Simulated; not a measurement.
In plane-wave PAW r²SCAN+D4, Sr in the fcc (Cu type) structure (Fm-3m) relaxes to a = 6.080 Å. Sr has 12 nearest neighbours from 4.30 Å (cuboctahedral).

Electronic character: metallic (no gap).

Measured, for comparison: a (Å) 6.045 [static lattice; 0 K; as given in Gábor I. Csonka, John P. Perdew, Adrienn Ruzsinszky et al., Physical Review B (2009), arXiv:0903.4037] against 6.080. The calculation is for a static lattice.

The r²SCAN+D4 relaxation kept the symmetry of its start. The pairwise dispersion correction was not fitted to metals. Spin–orbit coupling is left out wherever it is not named.

Potentials: the later of the program's two PAW sets.
